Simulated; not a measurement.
# PH2O+ (triplet): correlated methods under varied settings

Aim: run PH2O+ (triplet) at one geometry under a spread of methods and options, and see what each costs and gives.

Method: the settings change from run to run; program: unnamed code, Gaussian basis.

## (1) The geometry

The geometry is a PBE0/def2-TZVP stationary point (not a proven minimum) of the parent state, kept for this charge and spin.

4 atoms, charge 1, spin multiplicity 3.

Atoms are counted from 1 here; the program's logs count them from 0.

Bond lengths: O1–P2 1.488 Å, P2–H3 1.397 Å, P2–H4 1.397 Å. Angles: O1–P2–H3 123.4°, O1–P2–H4 123.4°, H3–P2–H4 113.3°.

## (2) HF/cc-pVDZ

Input file in.yaml:

```yaml
crystal:
  periodic: [false, false, false]
  atoms:
    - {symbol: O, position_ang: [0.000000, 0.000000, 1.033778]}
    - {symbol: P, position_ang: [0.000000, 0.000000, -0.454425]}
    - {symbol: H, position_ang: [0.000000, -1.166853, -1.222577]}
    - {symbol: H, position_ang: [0.000000, 1.166853, -1.222577]}
basis:
  gaussian: {orbitals: cc-pVDZ}
total_charge: 1
magnetization: {spin_polarized: false, initial_magnetization: 2}
hamiltonian: {xc: hf}
accuracy: high
output: {forces: true, orbitals: {seedname: orbitals}}
```

On the command line:

```
$ dft run in.yaml --threads 1 --pin off --events-out ev --progress --plain --max-ram 2393MiB
```

Standard output:

```text
Functional definition: HF
  name "HF"
  cite "Fock, Z. Phys. 61, 126 (1930) doi:10.1007/BF01340294"
  parent pbe
  exchange = exact_x
  correlation = 0
869 factors; integrals over basis functions are off by at most 3.1e-9 eV
mean field evaluation 1: about -11316.5916 eV, gradient 6.0e1 eV
mean field evaluation 2: about -11316.6582 eV, gradient 6.0e1 eV
mean field evaluation 4: about -11327.4941 eV, gradient 6.5e0 eV
mean field evaluation 8: about -11328.9529 eV, gradient 3.1e-1 eV
mean field evaluation 16: about -11328.9611 eV, gradient 2.2e-6 eV
mean field evaluation 32: about -11328.9067 eV, gradient 8.4e-1 eV
mean field evaluation 64: about -11321.4084 eV, gradient 9.3e0 eV
mean field evaluation 96: about -11319.9814 eV, gradient 4.2e1 eV
mean field evaluation 128: about -11328.5637 eV, gradient 6.6e0 eV
mean field -11328.96106981 eV, -416.3316402699 hartree, gradient 2.7e-8 eV, S^2 2.000000; 3 other end points of the search recorded, 0 dependent functions left out
the calculation of the forces begins
reference -11328.96106981 eV, -416.3316402699 hartree; 13, 11 occupied and 29, 31 virtual orbitals, 869 factors
Total energy: -11328.96106981 eV, -416.3316402699 hartree
Atom 0 at     0.000000     0.000000     1.033778 Å, force    -0.000000     0.000000     6.929868 eV/Å
Atom 1 at     0.000000     0.000000    -0.454425 Å, force     0.000000     0.000000    -8.468539 eV/Å
Atom 2 at     0.000000    -1.166853    -1.222577 Å, force    -0.000000    -0.327673     0.769335 eV/Å
Atom 3 at     0.000000     1.166853    -1.222577 Å, force     0.000000     0.327673     0.769335 eV/Å
Dipole moment:     0.000000    -0.000000    -0.661714 e Å
```

It took 4.7 s on 1 thread of Intel Xeon at 2.50GHz, shared host.

## (3) MP2 on ROHF/6-31++G**

in.yaml, as its differences from that of step 2:

```diff
@@ -8,7 +8,6 @@
 basis:
-  gaussian: {orbitals: cc-pVDZ}
+  gaussian: {orbitals: "6-31++G**", fitting: {mean_field: def2-universal-jkfit}}
 total_charge: 1
 magnetization: {spin_polarized: false, initial_magnetization: 2}
-hamiltonian: {xc: hf}
-accuracy: high
-output: {forces: true, orbitals: {seedname: orbitals}}
+correlation: {method: mp2, electrons: valence}
+output: {forces: true}
```

Launched as before.

Standard output (excerpt; [...] marks lines left out):

```text
Functional definition: HF
  name "HF"
  cite "Fock, Z. Phys. 61, 126 (1930) doi:10.1007/BF01340294"
  parent pbe
[...]
241 factors; integrals over basis functions are off by at most 3.3e-1 eV
[...]
mean field -11328.58692490 eV, -416.3178906981 hartree, gradient 8.2e-7 eV, S^2 2.000000; 7 other end points of the search recorded, 0 dependent functions left out
[...]
6 core orbitals not correlated: weight in the atoms' cores, before any rotation towards them, 1.000 or more for the frozen orbitals, at most 0.000 for the correlated occupied ones
reference -11328.58692490 eV, -416.3178906981 hartree; 7, 5 occupied and 41, 43 virtual orbitals, 241 factors
second order -6.39313943 eV of doubles, -0.14367380 eV of singles
[...]
Total energy: -11335.12373814 eV, -416.5581141537 hartree
Atom 0 at     0.000000     0.000000     1.033778 Å, force    -0.000000    -0.000000     6.820946 eV/Å
Atom 1 at     0.000000     0.000000    -0.454425 Å, force     0.000000     0.000000    -8.347988 eV/Å
Atom 2 at     0.000000    -1.166853    -1.222577 Å, force     0.000000    -0.245520     0.763521 eV/Å
Atom 3 at     0.000000     1.166853    -1.222577 Å, force    -0.000000     0.245520     0.763521 eV/Å
Dipole moment:     0.000000    -0.000000    -0.628663 e Å
```

Run time: 6.5 s. Hardware: 1 thread of Intel Xeon at 2.50GHz, shared host.

## (4) HF/6-31G*

Input file in.yaml:

```yaml
crystal:
  periodic: [false, false, false]
  atoms:
    - {symbol: O, position_ang: [0.000000, 0.000000, 1.033778]}
    - {symbol: P, position_ang: [0.000000, 0.000000, -0.454425]}
    - {symbol: H, position_ang: [0.000000, -1.166853, -1.222577]}
    - {symbol: H, position_ang: [0.000000, 1.166853, -1.222577]}
basis:
  gaussian: {orbitals: "6-31G*"}
total_charge: 1
magnetization: {spin_polarized: true, initial_magnetization: 2}
hamiltonian: {xc: hf}
scf: {lower_state_search: light}
output: {orbitals: {seedname: orbitals}}
```

The command is unchanged.

Standard output:

```text
Functional definition: HF
  name "HF"
  cite "Fock, Z. Phys. 61, 126 (1930) doi:10.1007/BF01340294"
  parent pbe
  exchange = exact_x
  correlation = 0
356 factors; integrals over basis functions are off by at most 1.1e-3 eV
mean field evaluation 1: about -11316.6338 eV, gradient 4.5e1 eV
mean field evaluation 2: about -11316.6685 eV, gradient 4.5e1 eV
mean field evaluation 4: about -11327.2993 eV, gradient 7.4e0 eV
mean field evaluation 8: about -11328.5902 eV, gradient 2.5e-1 eV
mean field evaluation 16: about -11327.1063 eV, gradient 1.5e1 eV
mean field evaluation 32: about -11327.1115 eV, gradient 1.5e1 eV
mean field evaluation 64: about -11323.4194 eV, gradient 1.6e0 eV
mean field evaluation 96: about -11319.7863 eV, gradient 3.1e0 eV
mean field evaluation 128: about -11324.8681 eV, gradient 2.6e0 eV
mean field -11328.59310264 eV, -416.3181177257 hartree, gradient 1.2e-5 eV, S^2 2.019823; 5 other end points of the search recorded, 0 dependent functions left out
reference -11328.59310264 eV, -416.3181177257 hartree; 13, 11 occupied and 25, 27 virtual orbitals, 356 factors
Total energy: -11328.59310264 eV, -416.3181177257 hartree
```

It took 2.7 s on 1 thread of Intel Xeon at 2.50GHz, shared host.

From the report: ⟨S²⟩ of the determinant 2.020 (pure triplet: 2.00).

## (5) BCCD(T) on ROHF/cc-pVDZ

Input file in.yaml:

```yaml
crystal:
  periodic: [false, false, false]
  atoms:
    - {symbol: O, position_ang: [0.000000, 0.000000, 1.033778]}
    - {symbol: P, position_ang: [0.000000, 0.000000, -0.454425]}
    - {symbol: H, position_ang: [0.000000, -1.166853, -1.222577]}
    - {symbol: H, position_ang: [0.000000, 1.166853, -1.222577]}
basis:
  gaussian: {orbitals: cc-pVDZ}
total_charge: 1
magnetization: {spin_polarized: false, initial_magnetization: 2}
correlation: {method: bccd_t, electrons: outside_noble_gas}
scf: {lower_state_search: off}
output: {forces: true}
```

The command is unchanged.

Standard output (excerpt; [...] marks lines left out):

```text
Functional definition: HF
  name "HF"
  cite "Fock, Z. Phys. 61, 126 (1930) doi:10.1007/BF01340294"
  parent pbe
[...]
404 factors; integrals over basis functions are off by at most 1.3e-3 eV
[...]
mean field -11328.96097456 eV, -416.3316367694 hartree, gradient 2.8e-6 eV, S^2 2.000000; 0 other end points of the search recorded, 0 dependent functions left out
6 core orbitals not correlated: weight in the atoms' cores, before any rotation towards them, 1.000 or more for the frozen orbitals, at most 0.000 for the correlated occupied ones
reference -11328.96097456 eV, -416.3316367694 hartree; 7, 5 occupied and 29, 31 virtual orbitals, 404 factors
second order -6.60463650 eV of doubles, -0.14688804 eV of singles
cycle   1  -7.33498292 eV  change   -5.8e-1 eV  update   7.8e-2
[...]
cycle  16  -7.64021823 eV  change    1.0e-7 eV  update   1.6e-7
perturbative correction -0.21722624 eV, -0.0079829169 hartree
[...]
Total energy: -11336.81841902 eV, -416.6203925275 hartree
Atom 0 at     0.000000     0.000000     1.033778 Å, force    -0.000000     0.000000     7.285244 eV/Å
Atom 1 at     0.000000     0.000000    -0.454425 Å, force     0.000000    -0.000000    -7.925322 eV/Å
Atom 2 at     0.000000    -1.166853    -1.222577 Å, force    -0.000000    -0.661025     0.320039 eV/Å
Atom 3 at     0.000000     1.166853    -1.222577 Å, force    -0.000000     0.661025     0.320039 eV/Å
Dipole moment:    -0.000000    -0.000000    -0.629488 e Å
Checks for a lower state left out: starts, cluster_reference, orbital_swaps, neighbouring_geometries, increment
```

Wall time 10 s (1 thread of Intel Xeon at 2.50GHz, shared host).

From the report: correlation -7.8574 eV; largest double amplitude 0.05.

## (6) CCSDT(Q)/B on ROHF/STO-3G

in.yaml, as its differences from that of step 5:

```diff
@@ -8,7 +8,5 @@
 basis:
-  gaussian: {orbitals: cc-pVDZ}
+  gaussian: {orbitals: STO-3G}
 total_charge: 1
 magnetization: {spin_polarized: false, initial_magnetization: 2}
-correlation: {method: bccd_t, electrons: outside_noble_gas}
-scf: {lower_state_search: off}
-output: {forces: true}
+correlation: {method: ccsdt_q_b, electrons: valence}
```

Launched as before.

Standard output (excerpt; [...] marks lines left out):

```text
Functional definition: HF
  name "HF"
  cite "Fock, Z. Phys. 61, 126 (1930) doi:10.1007/BF01340294"
  parent pbe
[...]
268 factors; integrals over basis functions are off by at most 3.1e-8 eV
[...]
mean field -11199.29118793 eV, -411.5663600041 hartree, gradient 1.1e-6 eV, S^2 2.000000; 7 other end points of the search recorded, 0 dependent functions left out
[...]
determinant -11199.29118793 eV, -411.5663600041 hartree, with singles and doubles -11201.49487690 eV, -411.6473440802 hartree
determinant -11198.33591256 eV, -411.5312542817 hartree, with singles and doubles -11200.25414605 eV, -411.6017480624 hartree
6 core orbitals not correlated: weight in the atoms' cores, before any rotation towards them, 1.000 or more for the frozen orbitals, at most 0.000 for the correlated occupied ones
reference -11199.29118793 eV, -411.5663600041 hartree; 7, 5 occupied and 3, 5 virtual orbitals, 268 factors
second order -1.48704926 eV of doubles, -0.03661095 eV of singles
cycle   1  -1.91295264 eV  change   -3.9e-1 eV  update   6.8e-2
[...]
cycle  15  -2.27215561 eV  change   -1.4e-6 eV  update   1.0e-6
perturbative correction -0.00130717 eV, -0.0000480377 hartree
Total energy: -11201.56465071 eV, -411.6499082203 hartree
```

Run time: 8 s. Hardware: 1 thread of Intel Xeon at 2.50GHz, shared host.

From the report: correlation -2.2735 eV; T1 0.021; largest double amplitude 0.06.

## (7) MP2 on UHF/cc-pVDZ

in.yaml, as its differences from that of step 6:

```diff
@@ -8,5 +8,5 @@
 basis:
-  gaussian: {orbitals: STO-3G}
+  gaussian: {orbitals: cc-pVDZ}
 total_charge: 1
-magnetization: {spin_polarized: false, initial_magnetization: 2}
-correlation: {method: ccsdt_q_b, electrons: valence}
+magnetization: {spin_polarized: true, initial_magnetization: 2}
+correlation: {method: mp2, electrons: all}
```

The command is unchanged.

Standard output:

```text
Functional definition: HF
  name "HF"
  cite "Fock, Z. Phys. 61, 126 (1930) doi:10.1007/BF01340294"
  parent pbe
  exchange = exact_x
  correlation = 0
404 factors; integrals over basis functions are off by at most 1.3e-3 eV
mean field evaluation 1: about -11317.7113 eV, gradient 4.4e1 eV
mean field evaluation 2: about -11317.7784 eV, gradient 4.4e1 eV
mean field evaluation 4: about -11327.9548 eV, gradient 7.2e0 eV
mean field evaluation 8: about -11329.1887 eV, gradient 2.7e-1 eV
mean field evaluation 16: about -11327.0588 eV, gradient 1.4e1 eV
mean field evaluation 32: about -11329.1896 eV, gradient 1.7e-1 eV
mean field evaluation 64: about -11326.1806 eV, gradient 4.4e0 eV
mean field -11329.19589878 eV, -416.3402700753 hartree, gradient 1.5e-6 eV, S^2 2.019520; 7 other end points of the search recorded, 0 dependent functions left out
reference -11329.19589878 eV, -416.3402700753 hartree; 13, 11 occupied and 29, 31 virtual orbitals, 404 factors
second order -6.76040585 eV of doubles, -0.00000000 eV of singles
Total energy: -11335.95630463 eV, -416.5887104078 hartree
```

Wall time 3.7 s (1 thread of Intel Xeon at 2.50GHz, shared host).

From the report: ⟨S²⟩ of the determinant 2.020 (pure triplet: 2.00).

## (8) MP2 on UHF/cc-pVDZ

in.yaml, as its differences from that of step 7:

```diff
@@ -11,2 +11,2 @@
 magnetization: {spin_polarized: true, initial_magnetization: 2}
-correlation: {method: mp2, electrons: all}
+correlation: {method: mp2, electrons: outside_noble_gas}
```

Launched as before.

Standard output (excerpt; [...] marks lines left out):

```text
Functional definition: HF
  name "HF"
  cite "Fock, Z. Phys. 61, 126 (1930) doi:10.1007/BF01340294"
  parent pbe
[...]
404 factors; integrals over basis functions are off by at most 1.3e-3 eV
[...]
mean field -11329.19589878 eV, -416.3402700753 hartree, gradient 1.5e-6 eV, S^2 2.019520; 7 other end points of the search recorded, 0 dependent functions left out
6 core orbitals not correlated: weight in the atoms' cores, before any rotation towards them, 1.000 or more for the frozen orbitals, at most 0.000 for the correlated occupied ones
reference -11329.19589878 eV, -416.3402700753 hartree; 7, 5 occupied and 29, 31 virtual orbitals, 404 factors
second order -6.48902493 eV of doubles, -0.00000000 eV of singles
Total energy: -11335.68492371 eV, -416.5787373432 hartree
```

It took 3.3 s on 1 thread of Intel Xeon at 2.50GHz, shared host.

From the report: ⟨S²⟩ of the determinant 2.020 (pure triplet: 2.00).

## (9) NEVPT4(SD)(4,4)/6-31G

in.yaml, as its differences from that of step 8:

```diff
@@ -8,5 +8,5 @@
 basis:
-  gaussian: {orbitals: cc-pVDZ}
+  gaussian: {orbitals: 6-31G}
 total_charge: 1
-magnetization: {spin_polarized: true, initial_magnetization: 2}
-correlation: {method: mp2, electrons: outside_noble_gas}
+magnetization: {spin_polarized: false, initial_magnetization: 2}
+correlation: {method: fic_nevpt4_sd, electrons: outside_noble_gas, active_space: {window: {electrons: 4, orbitals: 4}}}
```

The command is unchanged.

Standard output:

```text
Functional definition: HF
  name "HF"
  cite "Fock, Z. Phys. 61, 126 (1930) doi:10.1007/BF01340294"
  parent pbe
  exchange = exact_x
  correlation = 0
279 factors; integrals over basis functions are off by at most 2.4e-4 eV
mean field evaluation 1: about -11312.3734 eV, gradient 6.0e1 eV
mean field evaluation 2: about -11312.3858 eV, gradient 6.0e1 eV
mean field evaluation 4: about -11324.0189 eV, gradient 6.3e0 eV
mean field evaluation 8: about -11325.3315 eV, gradient 5.1e-1 eV
mean field evaluation 16: about -11325.3336 eV, gradient 2.8e-6 eV
mean field evaluation 32: about -11325.3291 eV, gradient 2.9e-1 eV
mean field evaluation 64: about -11324.6429 eV, gradient 1.6e-6 eV
mean field -11325.33360359 eV, -416.1983333453 hartree, gradient 2.8e-6 eV, S^2 2.000000; 7 other end points of the search recorded, 0 dependent functions left out
reference -11325.33360359 eV, -416.1983333453 hartree; 13, 11 occupied and 13, 15 virtual orbitals, 279 factors
state -11325.84158904 eV, -416.2170014661 hartree
state -11325.84158904 eV, -416.2170014661 hartree; corrected -11329.68856670 eV, -416.3583752876 hartree
Total energy: -11329.68856670 eV, -416.3583752876 hartree
```

Wall time 4.2 s (1 thread of Intel Xeon at 2.50GHz, shared host).

From the report: 10 determinants; active occupations 1.98, 1.00, 1.00, 0.02.

## (10) MP2 on ROHF/def2-mTZVP

in.yaml, as its differences from that of step 9:

```diff
@@ -8,5 +8,6 @@
 basis:
-  gaussian: {orbitals: 6-31G}
+  gaussian: {orbitals: def2-mTZVP}
 total_charge: 1
 magnetization: {spin_polarized: false, initial_magnetization: 2}
-correlation: {method: fic_nevpt4_sd, electrons: outside_noble_gas, active_space: {window: {electrons: 4, orbitals: 4}}}
+correlation: {method: mp2, electrons: outside_noble_gas}
+output: {forces: true}
```

Same command.

Standard output (excerpt; [...] marks lines left out):

```text
Functional definition: HF
  name "HF"
  cite "Fock, Z. Phys. 61, 126 (1930) doi:10.1007/BF01340294"
  parent pbe
[...]
458 factors; integrals over basis functions are off by at most 1.1e-3 eV
[...]
mean field -11329.88162304 eV, -416.3654699770 hartree, gradient 2.0e-6 eV, S^2 2.000000; 7 other end points of the search recorded, 0 dependent functions left out
[...]
6 core orbitals not correlated: weight in the atoms' cores, before any rotation towards them, 1.000 or more for the frozen orbitals, at most 0.000 for the correlated occupied ones
reference -11329.88162304 eV, -416.3654699770 hartree; 7, 5 occupied and 39, 41 virtual orbitals, 458 factors
second order -6.60006588 eV of doubles, -0.14959589 eV of singles
[...]
Total energy: -11336.63128481 eV, -416.6135154722 hartree
Atom 0 at     0.000000     0.000000     1.033778 Å, force    -0.000000    -0.000000     6.583629 eV/Å
Atom 1 at     0.000000     0.000000    -0.454425 Å, force     0.000000    -0.000000    -7.787147 eV/Å
Atom 2 at     0.000000    -1.166853    -1.222577 Å, force     0.000000    -0.474849     0.601759 eV/Å
Atom 3 at     0.000000     1.166853    -1.222577 Å, force    -0.000000     0.474849     0.601759 eV/Å
Dipole moment:     0.000000    -0.000000    -0.611902 e Å
```

Run time: 8.5 s. Hardware: 1 thread of Intel Xeon at 2.50GHz, shared host.

## (11) All runs side by side

Where basis and cores are those of an earlier UCCSDT(Q)/cc-pVDZ run (-11336.8651 eV), and the state is the same kind, the miss against it is given.

| level | correlated | functions | energy (eV) | from UCCSDT(Q) (meV) | time |
| --- | --- | --- | --- | --- | --- |
| HF/cc-pVDZ |  | 42 | -11328.9611 | 7904.1 | 4.7 s |
| MP2 on ROHF/6-31++G** | valence | 54 | -11335.1237 |  | 6.5 s |
| HF/6-31G* |  | 38 | -11328.5931 |  | 2.7 s |
| BCCD(T) on ROHF/cc-pVDZ | outside noble gas | 42 | -11336.8184 | 46.7 | 10 s |
| CCSDT(Q)/B on ROHF/STO-3G | valence | 16 | -11201.5647 |  | 8 s |
| MP2 on UHF/cc-pVDZ | all | 42 | -11335.9563 |  | 3.7 s |
| MP2 on UHF/cc-pVDZ | outside noble gas | 42 | -11335.6849 | 1180.2 | 3.3 s |
| NEVPT4(SD)(4,4)/6-31G | outside noble gas | 26 | -11329.6886 |  | 4.2 s |
| MP2 on ROHF/def2-mTZVP | outside noble gas | 52 | -11336.6313 |  | 8.5 s |

## (12) Summary of results

```
quantity                          value
    runs                              9
quickest               HF/6-31G*, 2.7 s
 slowest  BCCD(T) on ROHF/cc-pVDZ, 10 s
```

Total energies in different bases, with other cores or another treatment of relativity can't be set against each other. BCCD(T) on ROHF/cc-pVDZ took 4 times as long as HF/6-31G*; the jobs differ in more than the method. Among the correlated runs with a miss given, it spans +47 to +1180 meV. Hartree-Fock, CASSCF and CASCI lack dynamic correlation by design.
